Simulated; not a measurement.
InSb:
```
InSb
1.0
    0.00000     3.27803     3.27803
    3.27803     0.00000     3.27803
    3.27803     3.27803     0.00000
Sb In
1 1
Direct
  0.75000   0.75000   0.75000
  0.00000   0.00000   0.00000
```

Relaxed with r²SCAN. Special points in fractions of this cell's reciprocal vectors: Γ (0.000, 0.000, 0.000); X (0.500, 0.000, 0.500); U (0.625, 0.250, 0.625); K (0.375, 0.375, 0.750); L (0.500, 0.500, 0.500); W (0.500, 0.250, 0.750).

### Question
List the band energies nearest the Fermi level at these points for r²SCAN with spin–orbit coupling in a plane-wave PAW code.

### Answer
In eV from the Fermi level; about four levels below and three above (degenerate sets whole), none deeper than 8.9 eV; points with the same levels are listed once.

```
k                    below                above
-  -----------------------  -------------------
Γ  -0.72 -0.72 -0.20 -0.20  0.00 0.00 0.00 0.00
X  -2.57 -2.57 -2.39 -2.39  1.35 1.35 1.41 1.41
U  -3.39 -3.24 -2.13 -2.11       1.63 1.66 3.66
L  -1.46 -1.46 -1.01 -1.01  0.54 0.54 3.78 3.78
W  -3.23 -2.93 -2.93 -2.85       3.27 3.63 4.01
```

Space group F-43m (zinc blende). The r²SCAN relaxation kept the symmetry of its start. The measured gap is 0.26 eV (E0, Γ; static lattice; as given in arXiv:2302.06325), which this level misses. The Fermi level of a semimetal is unsure by some 0.05 eV on such meshes.

Potentials: the later of the program's two PAW sets.
